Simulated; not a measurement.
# SiH2O (triplet): correlated methods under varied settings at distance O1–H3 along a hydrogen transfer = 0.960 Å

Aim: run SiH2O (triplet) at one geometry under a spread of methods and options, and see what each costs and gives.

The runs use an electronic-structure code, Gaussian basis; the settings change from run to run.

16 further runs of the same task are left out: 8 for a known fault of the program, 8 that didn't finish.

### Step 1. What is computed

The geometry derives from fragments relaxed apart (PBE0/def2-TZVP) and kept rigid, so it is no stationary point. A hydrogen atom is moved between rigid fragments.

4 atoms, charge 0, spin multiplicity 3.

Atoms are counted from 1 here; the program's logs count them from 0.

Bond lengths: O1–H2 0.960 Å, O1–H3 0.960 Å. Angles: H2–O1–H3 105.1°.

### Step 2. NEVPT2(2,9)/cc-pVDZ

Input file in.yaml:

```yaml
crystal:
  periodic: [false, false, false]
  atoms:
    - {symbol: O, position_ang: [-0.943555, -0.231644, 0.000000]}
    - {symbol: H, position_ang: [-1.192864, 0.694932, 0.000000]}
    - {symbol: H, position_ang: [0.015974, -0.231644, 0.000000]}
    - {symbol: Si, position_ang: [2.120445, -0.231644, 0.000000]}
basis:
  gaussian: {orbitals: cc-pVDZ}
magnetization: {spin_polarized: false, initial_magnetization: 2}
hamiltonian: {pseudopotentials: {relativity: none}}
correlation: {method: sc_nevpt2, electrons: valence, active_space: {window: {electrons: 2, orbitals: 9}}}
scf: {lower_state_search: off}
```

Launch:

```
> dft run in.yaml --threads 1 --pin off --events-out ev --progress --plain --max-ram 2393MiB
```

Standard output:

```text
Functional definition: HF
  name "HF"
  cite "Fock, Z. Phys. 61, 126 (1930) doi:10.1007/BF01340294"
  parent pbe
  exchange = exact_x
  correlation = 0
these checks for a lower state are left out or cut short: stability, starts, cluster_reference, orbital_swaps, neighbouring_geometries, increment
401 factors; integrals over basis functions are off by at most 1.4e-3 eV
mean field evaluation 1: about -9925.6773 eV, gradient 3.2e1 eV
mean field evaluation 2: about -9925.6973 eV, gradient 3.2e1 eV
mean field evaluation 4: about -9928.2757 eV, gradient 1.9e0 eV
mean field evaluation 8: about -9928.3060 eV, gradient 9.3e-2 eV
mean field -9928.30627543 eV, -364.8585259742 hartree, gradient 2.3e-6 eV, S^2 2.000000; 0 other end points of the search recorded, 0 dependent functions left out
reference -9928.30627543 eV, -364.8585259742 hartree; 13, 11 occupied and 29, 31 virtual orbitals, 401 factors
state -9928.49436665 eV, -364.8654381991 hartree
state -9928.49436665 eV, -364.8654381991 hartree; corrected -9935.25845979 eV, -365.1140140374 hartree
WARN: 1 active orbitals are nearly empty or full. The corrections depend on them more than the energy does, and are more stable in an active space without them
Total energy: -9935.25845979 eV, -365.1140140374 hartree
Checks for a lower state left out: stability, starts, cluster_reference, orbital_swaps, neighbouring_geometries, increment
```

It took 1 s on 1 thread of Arm Neoverse V1, shared host.

From the report: 45 determinants; active occupations 0.99, 0.99, 0.00, 0.00, 0.00, 0.00, 0.00, 0.00, 0.00. The report marks this result as in doubt.

### Step 3. BCCD(T) on UHF/cc-pVDZ

Input file in.yaml:

```yaml
crystal:
  periodic: [false, false, false]
  atoms:
    - {symbol: O, position_ang: [-0.943555, -0.231644, 0.000000]}
    - {symbol: H, position_ang: [-1.192864, 0.694932, 0.000000]}
    - {symbol: H, position_ang: [0.015974, -0.231644, 0.000000]}
    - {symbol: Si, position_ang: [2.120445, -0.231644, 0.000000]}
basis:
  gaussian: {orbitals: cc-pVDZ}
magnetization: {spin_polarized: true, initial_magnetization: 2}
correlation: {method: bccd_t, electrons: outside_noble_gas}
accuracy: high
```

The command is unchanged.

Standard output:

```text
Functional definition: HF
  name "HF"
  cite "Fock, Z. Phys. 61, 126 (1930) doi:10.1007/BF01340294"
  parent pbe
  exchange = exact_x
  correlation = 0
817 factors; integrals over basis functions are off by at most 3.7e-9 eV
mean field evaluation 1: about -9925.6502 eV, gradient 2.4e1 eV
mean field evaluation 2: about -9925.6733 eV, gradient 2.4e1 eV
mean field evaluation 4: about -9928.3432 eV, gradient 2.1e0 eV
mean field evaluation 8: about -9928.4107 eV, gradient 2.8e-1 eV
mean field evaluation 16: about -9928.4125 eV, gradient 1.0e-8 eV
mean field evaluation 32: about -9928.4125 eV, gradient 1.4e-3 eV
mean field evaluation 64: about -9928.3998 eV, gradient 6.5e-6 eV
mean field evaluation 96: about -9928.3998 eV, gradient 3.6e-4 eV
mean field evaluation 128: about -9928.4124 eV, gradient 8.2e-3 eV
mean field evaluation 160: about -9928.3937 eV, gradient 1.5e-1 eV
mean field evaluation 192: about -9928.3867 eV, gradient 1.0e0 eV
mean field evaluation 224: about -9928.3629 eV, gradient 5.6e-1 eV
mean field evaluation 256: about -9923.6862 eV, gradient 2.3e-2 eV
mean field evaluation 288: about -9922.7356 eV, gradient 3.0e0 eV
mean field evaluation 320: about -9928.3901 eV, gradient 5.7e-2 eV
mean field evaluation 352: about -9928.3782 eV, gradient 1.2e0 eV
mean field evaluation 384: about -9923.3001 eV, gradient 1.3e-3 eV
mean field -9928.41246949 eV, -364.8624285341 hartree, gradient 2.9e-8 eV, S^2 2.012137; 12 other end points of the search recorded, 0 dependent functions left out
determinant -9928.41246949 eV, -364.8624285341 hartree, with singles and doubles -9936.03008140 eV, -365.1423706082 hartree
determinant -9928.39980347 eV, -364.8619630665 hartree, with singles and doubles -9936.01396824 eV, -365.1417784606 hartree
determinant -9928.35868571 eV, -364.8604520166 hartree, with singles and doubles -9935.98741552 eV, -365.1408026661 hartree
determinant -9928.41246949 eV, -364.8624285341 hartree, with singles and doubles -9936.03017802 eV, -365.1423741590 hartree
determinant -9928.39980347 eV, -364.8619630665 hartree, with singles and doubles -9936.01411320 eV, -365.1417837878 hartree
determinant -9928.35868571 eV, -364.8604520166 hartree, with singles and doubles -9935.98715712 eV, -365.1407931702 hartree
6 core orbitals not correlated: weight in the atoms' cores, before any rotation towards them, 1.000 or more for the frozen orbitals, at most 0.000 for the correlated occupied ones
reference -9928.41246949 eV, -364.8624285341 hartree; 7, 5 occupied and 29, 31 virtual orbitals, 817 factors
second order -6.86673845 eV of doubles, -0.00000000 eV of singles
cycle   1  -7.61048831 eV  change    7.2e-3 eV  update   3.0e-3
cycle   2  -7.61041698 eV  change    7.1e-5 eV  update   8.7e-4
cycle   3  -7.61007149 eV  change    3.5e-4 eV  update   2.9e-4
cycle   4  -7.60988779 eV  change    1.8e-4 eV  update   7.9e-5
cycle   5  -7.60990409 eV  change   -1.6e-5 eV  update   4.3e-5
cycle   6  -7.60992961 eV  change   -2.6e-5 eV  update   1.4e-5
cycle   7  -7.60993098 eV  change   -1.4e-6 eV  update   7.7e-6
cycle   8  -7.60992983 eV  change    1.2e-6 eV  update   3.2e-6
cycle   9  -7.60993005 eV  change   -2.2e-7 eV  update   1.3e-6
cycle  10  -7.60993041 eV  change   -3.6e-7 eV  update   4.9e-7
cycle  11  -7.60993033 eV  change    8.1e-8 eV  update   1.7e-7
cycle  12  -7.60993035 eV  change   -1.6e-8 eV  update   8.2e-8
cycle  13  -7.60993035 eV  change   -8.7e-9 eV  update   4.0e-8
cycle  14  -7.60993036 eV  change   -1.0e-8 eV  update   2.2e-8
cycle  15  -7.60993053 eV  change   -1.6e-7 eV  update   9.1e-8
cycle  16  -7.60993059 eV  change   -6.2e-8 eV  update   3.4e-8
cycle  17  -7.60993061 eV  change   -1.8e-8 eV  update   1.0e-8
cycle  18  -7.60993061 eV  change   -5.0e-9 eV  update   3.6e-9
cycle  19  -7.60993062 eV  change   -1.8e-9 eV  update   1.2e-9
cycle  20  -7.60993062 eV  change  -3.9e-10 eV  update  4.8e-10
perturbative correction -0.13800469 eV, -0.0050715788 hartree
Total energy: -9936.16040480 eV, -365.1471599049 hartree
```

It took 11 s on 1 thread of Arm Neoverse V1, shared host.

From the report: ⟨S²⟩ of the determinant 2.012 (pure triplet: 2.00); correlation -7.7479 eV; largest double amplitude 0.09.

### Step 4. CISD/def2-SVPD

in.yaml, as its differences from that of step 3:

```diff
@@ -8,5 +8,4 @@
 basis:
-  gaussian: {orbitals: cc-pVDZ}
-magnetization: {spin_polarized: true, initial_magnetization: 2}
-correlation: {method: bccd_t, electrons: outside_noble_gas}
-accuracy: high
+  gaussian: {orbitals: def2-SVPD}
+magnetization: {spin_polarized: false, initial_magnetization: 2}
+correlation: {active_space: {ras: {orbitals: [5, 2, 50], electrons: 12, max_holes: 2, max_particles: 2}, fixed_orbitals: true}}
```

Launched as before.

Standard output:

```text
Functional definition: HF
  name "HF"
  cite "Fock, Z. Phys. 61, 126 (1930) doi:10.1007/BF01340294"
  parent pbe
  exchange = exact_x
  correlation = 0
609 factors; integrals over basis functions are off by at most 1.1e-3 eV
mean field evaluation 1: about -9921.3634 eV, gradient 3.4e1 eV
mean field evaluation 2: about -9921.3694 eV, gradient 3.4e1 eV
mean field evaluation 4: about -9924.2480 eV, gradient 2.1e0 eV
mean field evaluation 8: about -9924.2762 eV, gradient 1.1e-1 eV
mean field evaluation 16: about -9924.2461 eV, gradient 1.5e-1 eV
mean field evaluation 32: about -9924.2446 eV, gradient 5.5e-2 eV
mean field evaluation 64: about -9924.2765 eV, gradient 1.9e-2 eV
mean field evaluation 96: about -9924.2464 eV, gradient 2.0e-6 eV
mean field evaluation 128: about -9924.2464 eV, gradient 3.1e-5 eV
mean field -9924.27651800 eV, -364.7104351203 hartree, gradient 1.4e-6 eV, S^2 2.000000; 10 other end points of the search recorded, 0 dependent functions left out
reference -9924.27651800 eV, -364.7104351203 hartree; 13, 11 occupied and 50, 52 virtual orbitals, 609 factors
state -9931.75732012 eV, -364.9853495275 hartree
Total energy: -9931.75732012 eV, -364.9853495275 hartree
```

Run time: 8 s. Hardware: 1 thread of Arm Neoverse V1, shared host.

From the report: 285,451 determinants.

### Step 5. BCCD(T) on ROHF/def2-mTZVP

in.yaml, as its differences from that of step 4:

```diff
@@ -8,4 +8,5 @@
 basis:
-  gaussian: {orbitals: def2-SVPD}
+  gaussian: {orbitals: def2-mTZVP}
 magnetization: {spin_polarized: false, initial_magnetization: 2}
-correlation: {active_space: {ras: {orbitals: [5, 2, 50], electrons: 12, max_holes: 2, max_particles: 2}, fixed_orbitals: true}}
+correlation: {method: bccd_t, electrons: valence, diis_vectors: 4}
+scf: {lower_state_search: full}
```

Same command.

Standard output:

```text
Functional definition: HF
  name "HF"
  cite "Fock, Z. Phys. 61, 126 (1930) doi:10.1007/BF01340294"
  parent pbe
  exchange = exact_x
  correlation = 0
465 factors; integrals over basis functions are off by at most 1.2e-3 eV
mean field evaluation 1: about -9925.8433 eV, gradient 3.5e1 eV
mean field evaluation 2: about -9925.8572 eV, gradient 3.6e1 eV
mean field evaluation 4: about -9928.9210 eV, gradient 2.1e0 eV
mean field evaluation 8: about -9928.9533 eV, gradient 1.2e-1 eV
mean field evaluation 16: about -9928.9252 eV, gradient 4.3e-1 eV
mean field evaluation 32: about -9928.9537 eV, gradient 9.4e-6 eV
mean field evaluation 64: about -9928.9383 eV, gradient 4.8e-1 eV
mean field evaluation 96: about -9928.9507 eV, gradient 6.7e-1 eV
mean field evaluation 128: about -9928.9226 eV, gradient 3.6e-6 eV
mean field evaluation 160: about -9874.6663 eV, gradient 5.8e1 eV
mean field evaluation 192: about -9928.9537 eV, gradient 1.5e-3 eV
mean field evaluation 224: about -9928.9537 eV, gradient 1.4e-4 eV
mean field evaluation 256: about -9928.9226 eV, gradient 2.5e-3 eV
mean field evaluation 288: about -9923.5630 eV, gradient 2.6e0 eV
mean field evaluation 320: about -9922.5342 eV, gradient 3.0e-3 eV
mean field evaluation 352: about -9928.8709 eV, gradient 9.7e-2 eV
mean field evaluation 384: about -9928.9210 eV, gradient 5.6e-2 eV
mean field evaluation 416: about -9923.6718 eV, gradient 1.7e-2 eV
mean field evaluation 448: about -9928.9261 eV, gradient 1.8e0 eV
mean field evaluation 480: about -9928.8708 eV, gradient 1.3e-4 eV
mean field evaluation 512: about -9928.9226 eV, gradient 1.4e-6 eV
mean field -9928.95369628 eV, -364.8823182517 hartree, gradient 5.8e-6 eV, S^2 2.000000; 17 other end points of the search recorded, 0 dependent functions left out
mean field evaluation 544: about -9929.0276 eV, gradient 5.0e-2 eV
mean field evaluation 576: about -9929.0034 eV, gradient 1.2e-1 eV
mean field evaluation 608: about -9928.9983 eV, gradient 2.8e-4 eV
determinant -9928.95369628 eV, -364.8823182517 hartree, with singles and doubles -9936.59840243 eV, -365.1632560209 hartree
determinant -9928.92262227 eV, -364.8811763031 hartree, with singles and doubles -9936.56003302 eV, -365.1618459710 hartree
determinant -9928.87084286 eV, -364.8792734447 hartree, with singles and doubles -9936.49748240 eV, -365.1595472785 hartree
determinant -9928.95369628 eV, -364.8823182517 hartree, with singles and doubles -9936.59650070 eV, -365.1631861336 hartree
determinant -9928.92262227 eV, -364.8811763031 hartree, with singles and doubles -9936.55896647 eV, -365.1618067760 hartree
determinant -9928.87084286 eV, -364.8792734447 hartree, with singles and doubles -9936.48810840 eV, -365.1592027901 hartree
6 core orbitals not correlated: weight in the atoms' cores, before any rotation towards them, 1.000 or more for the frozen orbitals, at most 0.000 for the correlated occupied ones
reference -9928.95369628 eV, -364.8823182517 hartree; 7, 5 occupied and 39, 41 virtual orbitals, 465 factors
second order -7.01478580 eV of doubles, -0.04664365 eV of singles
cycle   1  -7.62997942 eV  change    1.3e-2 eV  update   5.7e-3
cycle   2  -7.63101234 eV  change   -1.0e-3 eV  update   1.8e-3
cycle   3  -7.63066847 eV  change    3.4e-4 eV  update   5.7e-4
cycle   4  -7.63020190 eV  change    4.7e-4 eV  update   1.8e-4
cycle   5  -7.63026049 eV  change   -5.9e-5 eV  update   9.4e-5
cycle   6  -7.63031933 eV  change   -5.9e-5 eV  update   3.3e-5
cycle   7  -7.63030908 eV  change    1.0e-5 eV  update   1.6e-5
cycle   8  -7.63031982 eV  change   -1.1e-5 eV  update   6.8e-6
perturbative correction -0.19505068 eV, -0.0071679804 hartree
Total energy: -9936.77906678 eV, -365.1698953135 hartree
```

Wall time 11 s (1 thread of Arm Neoverse V1, shared host).

From the report: correlation -7.8254 eV; largest double amplitude 0.08.

(Part 1 of 2 ends here.)
